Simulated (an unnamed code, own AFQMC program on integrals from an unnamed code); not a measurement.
# SiNH₃F (doublet): AFQMC on the coupled-cluster ladder as a fragment species, def2-SVP, part 2 of 2

unnamed code, Gaussian basis, and an in-house AFQMC program on its integrals; all values are calculated; def2-SVP, frozen cores. The steps go on from the part before.

**11. CCSD(T) on UHF**

Input file in.yaml:

```yaml
crystal:
  periodic: [false, false, false]
  atoms:
    - {symbol: Si, position_ang: [0.362328, 1.707757, 1.498357]}
    - {symbol: N, position_ang: [-0.695976, 2.596833, 0.480488]}
    - {symbol: F, position_ang: [1.652151, 2.624133, 1.910953]}
    - {symbol: H, position_ang: [-0.429014, 1.402469, 2.736750]}
    - {symbol: H, position_ang: [-1.697153, 2.594604, 0.638910]}
    - {symbol: H, position_ang: [-0.456735, 2.882104, -0.461659]}
basis:
  gaussian: {orbitals: "def2-QZVPP.json"}
magnetization: {spin_polarized: true, initial_magnetization: 1}
correlation: {method: ccsd_t, electrons: outside_noble_gas}
```

On the command line:

```
dft run in.yaml --threads 2 --pin off --events-out ev --progress --plain --max-ram 34560MiB --backend cuda --devices 0, --max-vram 37GiB
```

The program printed:

```text
Functional definition: HF
  name "HF"
  cite "Fock, Z. Phys. 61, 126 (1930) doi:10.1007/BF01340294"
  parent pbe
  exchange = exact_x
  correlation = 0
1640 factors; integrals over basis functions are off by at most 1.3e-3 eV
mean field evaluation 1: about -12097.7481 eV, gradient 3.0e1 eV
mean field evaluation 2: about -12097.7503 eV, gradient 3.0e1 eV
mean field evaluation 4: about -12101.3836 eV, gradient 2.5e0 eV
mean field evaluation 8: about -12101.4761 eV, gradient 1.9e-1 eV
mean field evaluation 16: about -12101.4629 eV, gradient 7.7e-1 eV
mean field evaluation 32: about -12095.8334 eV, gradient 2.8e-1 eV
mean field -12101.47680125 eV, -444.7210697705 hartree, gradient 4.2e-6 eV, S^2 0.754504; 0 other end points of the search recorded, 0 dependent functions left out
7 core orbitals not correlated: weight in the atoms' cores, before any rotation towards them, 1.000 or more for the frozen orbitals, at most 0.000 for the correlated occupied ones
reference -12101.47680125 eV, -444.7210697705 hartree; 10, 9 occupied and 257, 258 virtual orbitals, 1640 factors
second order -16.75747626 eV of doubles, -0.00000000 eV of singles
cycle   1  -16.67702376 eV  change    8.0e-2 eV  update   8.3e-2
cycle   2  -17.03221993 eV  change   -3.6e-1 eV  update   2.7e-2
cycle   3  -17.12786638 eV  change   -9.6e-2 eV  update   1.5e-2
cycle   4  -17.11878214 eV  change    9.1e-3 eV  update   4.9e-3
cycle   5  -17.11605406 eV  change    2.7e-3 eV  update   2.6e-3
cycle   6  -17.11750280 eV  change   -1.4e-3 eV  update   1.1e-3
cycle   7  -17.11743514 eV  change    6.8e-5 eV  update   4.6e-4
cycle   8  -17.11740649 eV  change    2.9e-5 eV  update   1.8e-4
cycle   9  -17.11748576 eV  change   -7.9e-5 eV  update   7.8e-5
cycle  10  -17.11746215 eV  change    2.4e-5 eV  update   3.5e-5
cycle  11  -17.11746204 eV  change    1.1e-7 eV  update   1.6e-5
perturbative correction -0.61571777 eV, -0.0226272107 hartree
Total energy: -12119.20998107 eV, -445.3727521086 hartree
```

Wall time 6.5 s (1 × NVIDIA H100 80GB HBM3 with 2 threads of AMD EPYC 7R13 (Zen 3), shared host); peak host memory 6.3 GiB.

From the report: ⟨S²⟩ of the determinant 0.755 (pure doublet: 0.75); correlation -17.7332 eV; T1 0.014; largest double amplitude 0.01.

**12. Phaseless AFQMC, CISD trial on UHF**


On the command line:

```
afqmc ham --method phaseless --trial cisd --walkers 4000 --populations 20 --least-time 60 --time-step 0.005 --steps-per-block 50 --equilibration-blocks 28 --max-blocks 4000 --target-error 0.00026 --factor-cut 1e-05 --start spin_pure --seed 1120 --release-times 0.24,0.51,0.99,1.5 --release-step 0.03 --release-every 4 --taylor-order 6
```

The program printed:

```text
orbitals 54  electrons 10 9  factors 426 of 594
reference energy -444.39266640 Eh
CCSD correlation -0.46132197 Eh in 13 cycles, weight of the determinant in the CISD state 0.8684
energy of the start -444.853791 Eh
 block  time / (1/Eh)  mean weight  energy / Eh
     1     0.250  0.9995  -444.845589
     2     0.500  1.0001  -444.853242
     3     0.750  1.0000  -444.858292
     4     1.000  1.0007  -444.860062
     5     1.250  0.9999  -444.861495
     6     1.500  1.0005  -444.862867
     7     1.750  0.9997  -444.862981
     8     2.000  1.0005  -444.863525
     9     2.250  0.9998  -444.863239
    10     2.500  1.0000  -444.864048
    11     2.750  0.9998  -444.864758
    12     3.000  1.0003  -444.864700
    13     3.250  0.9998  -444.864814
    14     3.500  1.0002  -444.864001
    15     3.750  1.0000  -444.865571
    16     4.000  1.0000  -444.864810
    17     4.250  0.9998  -444.865413
    18     4.500  0.9999  -444.865640
    19     4.750  1.0003  -444.864746
    20     5.000  0.9996  -444.864690
    21     5.250  0.9999  -444.864107
    22     5.500  0.9996  -444.864259
    23     5.750  0.9997  -444.864574
    24     6.000  1.0003  -444.864638
    25     6.250  1.0000  -444.865856
    26     6.500  0.9995  -444.864571
    27     6.750  0.9996  -444.864197
    28     7.000  0.9995  -444.862904
    29     7.250  1.0001  -444.865083
    30     7.500  0.9995  -444.865554
    31     7.750  1.0002  -444.865096
    32     8.000  0.9995  -444.865282
    33     8.250  0.9998  -444.865399
    34     8.500  0.9997  -444.865719
    35     8.750  0.9998  -444.864990
    36     9.000  0.9998  -444.863631
    37     9.250  1.0003  -444.864621
    38     9.500  0.9991  -444.866348
    39     9.750  1.0001  -444.864326
    40    10.000  0.9992  -444.865007
    41    10.250  0.9996  -444.865499
    42    10.500  1.0000  -444.864045
    43    10.750  0.9995  -444.864324
    44    11.000  1.0004  -444.864576
    45    11.250  1.0000  -444.864811
    46    11.500  1.0002  -444.865910
    47    11.750  0.9998  -444.865147
    48    12.000  0.9999  -444.863888
    49    12.250  0.9998  -444.864121
    50    12.500  0.9999  -444.862908
    51    12.750  1.0002  -444.865480
    52    13.000  1.0000  -444.864849
    53    13.250  1.0003  -444.866197
    54    13.500  1.0001  -444.864567
    55    13.750  1.0001  -444.864416
    56    14.000  0.9999  -444.863245
    57    14.250  0.9999  -444.863858
    58    14.500  0.9995  -444.863018
    59    14.750  1.0007  -444.864919
    60    15.000  1.0000  -444.865865
    61    15.250  0.9998  -444.865698
    62    15.500  1.0002  -444.865542
    63    15.750  0.9996  -444.866511
    64    16.000  0.9998  -444.864832
    65    16.250  1.0002  -444.865371
    66    16.500  0.9998  -444.863275
    67    16.750  1.0000  -444.864842
    68    17.000  1.0002  -444.863755
    69    17.250  1.0000  -444.863100
    70    17.500  0.9998  -444.864230
    71    17.750  1.0002  -444.864535
    72    18.000  1.0000  -444.866206
    73    18.250  1.0001  -444.865733
    74    18.500  1.0007  -444.866303
    75    18.750  0.9998  -444.864453
    76    19.000  0.9996  -444.864302
    77    19.250  0.9996  -444.865862
    78    19.500  1.0000  -444.864575
error from the spread of 20 populations
released: time / (1/Eh)  energy / Eh  error  mean overlap
  0.24  -444.865009  0.000216  0.9948
  0.51  -444.865118  0.000210  0.9935
  0.99  -444.865267  0.000210  0.9885
  1.50  -444.865459  0.000332  0.9836
energy -444.864836 +/- 0.000216 Eh
```

Hardware: 1 × NVIDIA H100 80GB HBM3 with 4 threads of AMD EPYC 7R13 (Zen 3), shared host.

Energy -12105.3889 ± 0.0059 eV. Caveats: constraint bias not in the error.

**13. All levels side by side**

On the UHF determinant, counted from CCSDT(Q) (a yardstick, not exact):

```csv
level,energy (eV),from CCSDT(Q) (meV),statistical error (meV)
HF,-12092.5405,+12854.0,
MP2,-12104.4427,+951.8,
CCSD,-12105.0937,+300.8,
CCSD(T),-12105.3463,+48.2,
CCSDT(Q),-12105.3945,0.0,
"Phaseless AFQMC, CISD trial, step 0.005, 4000 walkers",-12105.3889,+5.6,5.9
```

The functionals' totals stand on their own zeros and serve differences with other points: PBE -12119.708 eV; r2SCAN -12125.607 eV; PBE0 -12120.603 eV; B3LYP -12128.802 eV; wB97M-V -12126.206 eV; B2PLYP -12121.234 eV.

**14. Summary of results**

The summary covers parts 1 to 2.

| quantity | value |
| --- | --- |
| CCSD(T) on UHF from CCSDT(Q) | +48.2 meV |
| Phaseless AFQMC, CISD trial on UHF from CCSDT(Q) | +5.6 ± 5.9 meV |

What this shows: On UHF the phaseless walk with the CISD trial lies +5.6 meV from CCSDT(Q), within three error bars. Error bars are statistical and leave out the constraint, the time step and what remains of the start.
